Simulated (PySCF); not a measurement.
B3LYP has the VWN-RPA correlation part, as in Gaussian. 

Level of theory: B3LYP-D3(BJ)/def2-TZVP // B3LYP-D3(BJ)/def2-SVP run with PySCF. The molecule is pyridine. Only three triplet roots are requested, and the iterative solver can skip states whose symmetry is absent from its starting guesses, so the triplets printed need not be the lowest three: the low-lying ³A₁ π→π* state is probably missed.

```python
import json, numpy as np
from pyscf import gto, dft
from fastk import lowrank_exchange
atoms = """
C     -0.304762     1.150600     0.115828
C      1.037637     0.769192     0.071982
C      1.338827    -0.590080    -0.064594
N      0.409030    -1.544253    -0.155456
C     -0.872385    -1.170928    -0.112682
C     -1.283606     0.159441     0.021501
H     -0.583320     2.202268     0.221697
H      1.838880     1.508386     0.142019
H      2.383543    -0.921310    -0.102138
H     -1.617128    -1.972218    -0.189147
H     -2.346715     0.408901     0.050990
"""
def scf(charge, spin, dm0=None):
    mol = gto.M(atom=atoms, basis='def2-tzvp', ecp={}, charge=charge, spin=spin, verbose=4, max_memory=10080)
    mf = dft.KS(mol, xc='b3lyp').density_fit(auxbasis="def2-universal-jkfit")
    mf.disp = 'd3bj'
    mf.grids.level = 3
    mf.conv_tol = 1e-8
    mf.max_cycle = 60
    mf.kernel(dm0)
    if not mf.converged:
        mf = mf.newton().run(mf.mo_coeff, mf.mo_occ).undo_soscf()
    return mf
mf = scf(0, 0)
lowrank_exchange(mf)  # same exchange matrices as the stock routine, built faster for response steps
e, occ = np.ravel(mf.mo_energy), np.ravel(mf.mo_occ)
ev = 27.211386245988
occupied, empty = np.sort(e[occ > 0]) * ev, np.sort(e[occ == 0]) * ev
print("highest occupied levels (eV):", np.round(occupied[-6:], 3))
print("lowest empty levels (eV):", np.round(empty[:6], 3))
res = dict(converged=bool(mf.converged), energy=mf.e_tot, dispersion=float(mf.get_dispersion()) if mf.do_disp() else 0.0, nlc=bool(mf.do_nlc()), nao=mf.mol.nao, cycles=mf.cycles,
           occupied=occupied[-8:].tolist(), empty=empty[:8].tolist(), dipole=mf.dip_moment().tolist(), s2=float(mf.spin_square()[0]),
           mulliken=mf.mulliken_pop(verbose=3)[1].tolist(), meta_lowdin=mf.mulliken_meta(verbose=3)[1].tolist())
mf.grids = dft.gen_grid.Grids(mf.mol).set(level=1).build()  # coarser grid for the response steps
for singlet, n in ((True, 6), (False, 3)):
    td = mf.TDA(); td.singlet = singlet; td.nstates = n; td.conv_tol = 1e-4; td.kernel(); td.analyze(verbose=3)
    res["singlets" if singlet else "triplets"] = dict(e=(td.e * ev).tolist(), converged=np.ravel(td.converged).tolist(), f=td.oscillator_strength().tolist() if singlet else None)
dm = mf.make_rdm1()
res["vertical"] = []
for charge, spin in [(1, 1)]:
    ion = scf(charge, spin, np.array([dm / 2, dm / 2]) if dm.ndim == 2 else dm.sum(0))
    res["vertical"].append(dict(charge=charge, spin=spin, energy=ion.e_tot, converged=bool(ion.converged), s2=float(ion.spin_square()[0]), homo=float(np.ravel(ion.mo_energy)[np.ravel(ion.mo_occ) > 0].max() * ev)))
json.dump(res, open("result.json", "w"))
```

Output (fastk is a local helper that only speeds up exchange builds; the second block of atomic charges is the meta-Löwdin one):

```
nuclear repulsion = 205.659320552144
number of shells = 86
number of NR pGTOs = 316
number of NR cGTOs = 216
basis = def2-tzvp
ecp = {}

******** <class 'pyscf.df.df_jk.DFRKS'> ********
method = DFRKS
initial guess = minao
damping factor = 0
level_shift factor = 0
DIIS = <class 'pyscf.scf.diis.CDIIS'>
diis_start_cycle = 1
diis_space = 8
diis_damp = 0
SCF conv_tol = 1e-08
SCF conv_tol_grad = None
SCF max_cycles = 60
direct_scf = False
XC library pyscf.dft.libxc version 7.1.2
    S. Lehtola, C. Steigemann, M. J. T. Oliveira, and M. A. L. Marques,  SoftwareX 7, 1–5 (2018)
XC functionals = b3lyp
    P. J. Stephens, F. J. Devlin, C. F. Chabalowski, and M. J. Frisch,  J. Phys. Chem. 98, 11623 (1994)
radial grids:
    Treutler-Ahlrichs [JCP 102, 346 (1995); DOI:10.1063/1.469408] (M4) radial grids

becke partition: Becke, JCP 88, 2547 (1988); DOI:10.1063/1.454033
grids dens level: 3
symmetrized grids: False
small_rho_cutoff = 0
Initial guess from minao.
tot grids = 133536
******** <class 'pyscf.df.df.DF'> ********
auxbasis = def2-universal-jkfit
Calc dispersion correction with DFTD3.
Parameters: xc=b3lyp, version=d3bj, atm=False
init E= -249.240025585651
  HOMO = -0.295906266390569  LUMO = -0.106040708401651  gap/eV = 5.16650
cycle= 1 E= -248.36203219098  delta_E= 0.878  |g|= 0.354  |ddm|= 2.75
  HOMO = -0.186317938670591  LUMO = 0.00798295220469421  gap/eV = 5.28720
cycle= 2 E= -248.347535290083  delta_E= 0.0145  |g|= 0.447  |ddm|= 1.12
  HOMO = -0.265048827056722  LUMO = -0.0382431358433807  gap/eV = 6.17170
cycle= 3 E= -248.393945026018  delta_E= -0.0464  |g|= 0.0884  |ddm|= 0.713
  HOMO = -0.26018340112352  LUMO = -0.0408236601074436  gap/eV = 5.96908
cycle= 4 E= -248.394994752057  delta_E= -0.00105  |g|= 0.0483  |ddm|= 0.0874
  HOMO = -0.264363834614599  LUMO = -0.0392242908183403  gap/eV = 6.12636
cycle= 5 E= -248.395522384942  delta_E= -0.000528  |g|= 0.0128  |ddm|= 0.0517
  HOMO = -0.262848821277213  LUMO = -0.0388390644257419  gap/eV = 6.09562
cycle= 6 E= -248.395562375306  delta_E= -4e-05  |g|= 0.00483  |ddm|= 0.0154
  HOMO = -0.263090104586897  LUMO = -0.0389693877464886  gap/eV = 6.09864
cycle= 7 E= -248.395568240345  delta_E= -5.87e-06  |g|= 0.000358  |ddm|= 0.00352
  HOMO = -0.263069773386656  LUMO = -0.038980559380294  gap/eV = 6.09778
cycle= 8 E= -248.395568261316  delta_E= -2.1e-08  |g|= 0.000239  |ddm|= 0.000361
  HOMO = -0.263065688980266  LUMO = -0.0389683284505344  gap/eV = 6.09800
cycle= 9 E= -248.39556827417  delta_E= -1.29e-08  |g|= 2.97e-05  |ddm|= 0.000139
  HOMO = -0.263069003637487  LUMO = -0.0389682513080378  gap/eV = 6.09809
cycle= 10 E= -248.395568274376  delta_E= -2.07e-10  |g|= 6.36e-06  |ddm|= 3.9e-05
  HOMO = -0.263069933130974  LUMO = -0.0389685837953883  gap/eV = 6.09811
Extra cycle  E= -248.395568274372  delta_E= 4.55e-12  |g|= 8.22e-06  |ddm|= 1.22e-05
converged SCF energy = -248.395568274372
highest occupied levels (eV): [-11.176 -11.045 -10.117  -8.092  -7.404  -7.158]
lowest empty levels (eV): [-1.06  -0.736  1.155  1.918  2.21   2.751]
Calc dispersion correction with DFTD3.
Parameters: xc=b3lyp, version=d3bj, atm=False
Dipole moment(X, Y, Z, Debye): -0.56608,  2.13739,  0.21510
 ** Mulliken atomic charges  **
charge of    0C =     -0.10564
charge of    1C =     -0.10002
charge of    2C =     -0.03779
charge of    3N =     -0.21482
charge of    4C =     -0.03793
charge of    5C =     -0.09983
charge of    6H =      0.12413
charge of    7H =      0.11535
charge of    8H =      0.12061
charge of    9H =      0.12060
charge of   10H =      0.11535
 ** Mulliken atomic charges  **
charge of    0C =     -0.08571
charge of    1C =     -0.13972
charge of    2C =      0.00926
charge of    3N =     -0.25582
charge of    4C =      0.00925
charge of    5C =     -0.13971
charge of    6H =      0.12191
charge of    7H =      0.12155
charge of    8H =      0.11872
charge of    9H =      0.11872
charge of   10H =      0.12155
tot grids = 43384

******** <class 'pyscf.tdscf.rks.TDA'> for <class 'pyscf.df.df_jk.DFRKS'> ********
nstates = 6 singlet
deg_eia_thresh = 1.000e-03
wfnsym = None
conv_tol = 0.0001
eigh lindep = 1e-12
eigh level_shift = 0
eigh max_cycle = 100

Excitation energies (eV)
[4.80993881 5.03612147 5.56983888 6.51866995 7.46583139 7.55950202]

** Singlet excitation energies and oscillator strengths **
Excited State   1:      4.80994 eV    257.77 nm  f=0.0046
Excited State   2:      5.03612 eV    246.19 nm  f=0.0000
Excited State   3:      5.56984 eV    222.60 nm  f=0.0328
Excited State   4:      6.51867 eV    190.20 nm  f=0.0214
Excited State   5:      7.46583 eV    166.07 nm  f=0.0301
Excited State   6:      7.55950 eV    164.01 nm  f=0.0000

******** <class 'pyscf.tdscf.rks.TDA'> for <class 'pyscf.df.df_jk.DFRKS'> ********
nstates = 3 triplet
deg_eia_thresh = 1.000e-03
wfnsym = None
conv_tol = 0.0001
eigh lindep = 1e-12
eigh level_shift = 0
eigh max_cycle = 100

Excitation energies (eV)
[4.10626222 4.5507996  4.90518668]

** Triplet excitation energies and oscillator strengths **
Excited State   1:      4.10626 eV    301.94 nm  f=0.0000
Excited State   2:      4.55080 eV    272.44 nm  f=0.0000
Excited State   3:      4.90519 eV    252.76 nm  f=0.0000

nuclear repulsion = 205.659320552144
number of shells = 86
number of NR pGTOs = 316
number of NR cGTOs = 216
basis = def2-tzvp
ecp = {}

******** <class 'pyscf.df.df_jk.DFUKS'> ********
method = DFUKS
initial guess = minao
damping factor = 0
level_shift factor = 0
DIIS = <class 'pyscf.scf.diis.CDIIS'>
diis_start_cycle = 1
diis_space = 8
diis_damp = 0
SCF conv_tol = 1e-08
SCF conv_tol_grad = None
SCF max_cycles = 60
direct_scf = False
number electrons alpha = 21  beta = 20
XC library pyscf.dft.libxc version 7.1.2
    S. Lehtola, C. Steigemann, M. J. T. Oliveira, and M. A. L. Marques,  SoftwareX 7, 1–5 (2018)
XC functionals = b3lyp
    P. J. Stephens, F. J. Devlin, C. F. Chabalowski, and M. J. Frisch,  J. Phys. Chem. 98, 11623 (1994)
radial grids:
    Treutler-Ahlrichs [JCP 102, 346 (1995); DOI:10.1063/1.469408] (M4) radial grids

becke partition: Becke, JCP 88, 2547 (1988); DOI:10.1063/1.454033
grids dens level: 3
symmetrized grids: False
small_rho_cutoff = 0
tot grids = 133536
******** <class 'pyscf.df.df.DF'> ********
auxbasis = def2-universal-jkfit
Calc dispersion correction with DFTD3.
Parameters: xc=b3lyp, version=d3bj, atm=False
init E= -248.395568274372
  alpha nocc = 21  HOMO = -0.263068566989782  LUMO = -0.0389682460173479
  beta  nocc = 20  HOMO = -0.27210011838174  LUMO = -0.263068566989782

WARN: HOMO -0.263068566989782 >= LUMO -0.263068566989782

cycle= 1 E= -247.959914768928  delta_E= 0.436  |g|= 0.385  |ddm|= 0.654
  alpha nocc = 21  HOMO = -0.546346569176513  LUMO = -0.340634564134664
  beta  nocc = 20  HOMO = -0.55886965574239  LUMO = -0.544275906153227
  HOMO = -0.546346569177  LUMO = -0.544275906153  gap/eV = 0.05635
cycle= 2 E= -247.542077536454  delta_E= 0.418  |g|= 1.05  |ddm|= 1.07
  alpha nocc = 21  HOMO = -0.535150934474721  LUMO = -0.292739842898203
  beta  nocc = 20  HOMO = -0.511834843770315  LUMO = -0.483263116485555
  HOMO = -0.51183484377  LUMO = -0.483263116486  gap/eV = 0.77748
cycle= 3 E= -248.034141597724  delta_E= -0.492  |g|= 0.156  |ddm|= 0.839
  alpha nocc = 21  HOMO = -0.493979087598035  LUMO = -0.264355180663239
  beta  nocc = 20  HOMO = -0.480181012085929  LUMO = -0.447101085621519
  HOMO = -0.480181012086  LUMO = -0.447101085622  gap/eV = 0.90015
cycle= 4 E= -248.045169800175  delta_E= -0.011  |g|= 0.0406  |ddm|= 0.108
  alpha nocc = 21  HOMO = -0.496121293245159  LUMO = -0.266064649530221
  beta  nocc = 20  HOMO = -0.492660453672352  LUMO = -0.435337403413463
  HOMO = -0.492660453672  LUMO = -0.435337403413  gap/eV = 1.55984
cycle= 5 E= -248.046031805425  delta_E= -0.000862  |g|= 0.0185  |ddm|= 0.0358
  alpha nocc = 21  HOMO = -0.495699356470816  LUMO = -0.267979261315263
  beta  nocc = 20  HOMO = -0.493561965479948  LUMO = -0.434514744923277
  HOMO = -0.49356196548  LUMO = -0.434514744923  gap/eV = 1.60676
cycle= 6 E= -248.046156351746  delta_E= -0.000125  |g|= 0.011  |ddm|= 0.0148
  alpha nocc = 21  HOMO = -0.495645619226018  LUMO = -0.268079500018277
  beta  nocc = 20  HOMO = -0.494487177755816  LUMO = -0.43453614604249
  HOMO = -0.494487177756  LUMO = -0.434536146042  gap/eV = 1.63135
cycle= 7 E= -248.046246804148  delta_E= -9.05e-05  |g|= 0.0028  |ddm|= 0.0105
  alpha nocc = 21  HOMO = -0.495422727066504  LUMO = -0.268083716227963
  beta  nocc = 20  HOMO = -0.494681830335316  LUMO = -0.434323172236894
  HOMO = -0.494681830335  LUMO = -0.434323172237  gap/eV = 1.64244
cycle= 8 E= -248.046258374323  delta_E= -1.16e-05  |g|= 0.00187  |ddm|= 0.00425
  alpha nocc = 21  HOMO = -0.495285424153813  LUMO = -0.26818147923535
  beta  nocc = 20  HOMO = -0.494779866589907  LUMO = -0.434272351784735
  HOMO = -0.49477986659  LUMO = -0.434272351785  gap/eV = 1.64649
cycle= 9 E= -248.04626368173  delta_E= -5.31e-06  |g|= 0.000918  |ddm|= 0.00296
  alpha nocc = 21  HOMO = -0.495234540330237  LUMO = -0.268156263652442
  beta  nocc = 20  HOMO = -0.494811228619063  LUMO = -0.434203394118448
  HOMO = -0.494811228619  LUMO = -0.434203394118  gap/eV = 1.64922
cycle= 10 E= -248.046265728199  delta_E= -2.05e-06  |g|= 0.000341  |ddm|= 0.00217
  alpha nocc = 21  HOMO = -0.495263733843387  LUMO = -0.268200826224923
  beta  nocc = 20  HOMO = -0.494806939098902  LUMO = -0.434241092358221
  HOMO = -0.494806939099  LUMO = -0.434241092358  gap/eV = 1.64808
cycle= 11 E= -248.046266120704  delta_E= -3.93e-07  |g|= 0.000117  |ddm|= 0.00114
  alpha nocc = 21  HOMO = -0.495271072802872  LUMO = -0.268214591490332
  beta  nocc = 20  HOMO = -0.494795678086164  LUMO = -0.434238613273692
  HOMO = -0.494795678086  LUMO = -0.434238613274  gap/eV = 1.64784
cycle= 12 E= -248.046266158229  delta_E= -3.75e-08  |g|= 4.17e-05  |ddm|= 0.000336
  alpha nocc = 21  HOMO = -0.495277074039748  LUMO = -0.268221485339696
  beta  nocc = 20  HOMO = -0.494790604220627  LUMO = -0.434236275618566
  HOMO = -0.494790604221  LUMO = -0.434236275619  gap/eV = 1.64777
cycle= 13 E= -248.046266160732  delta_E= -2.5e-09  |g|= 5.02e-05  |ddm|= 0.000116
  alpha nocc = 21  HOMO = -0.495281886379956  LUMO = -0.26822557603098
  beta  nocc = 20  HOMO = -0.494793661819953  LUMO = -0.434238703142633
  HOMO = -0.49479366182  LUMO = -0.434238703143  gap/eV = 1.64778
Extra cycle  E= -248.046266155882  delta_E= 4.85e-09  |g|= 0.000106  |ddm|= 9.62e-05
converged SCF energy = -248.046266155882  <S^2> = 0.75720784  2S+1 = 2.0071949
```

Cost: around 4 core-minutes (rough).
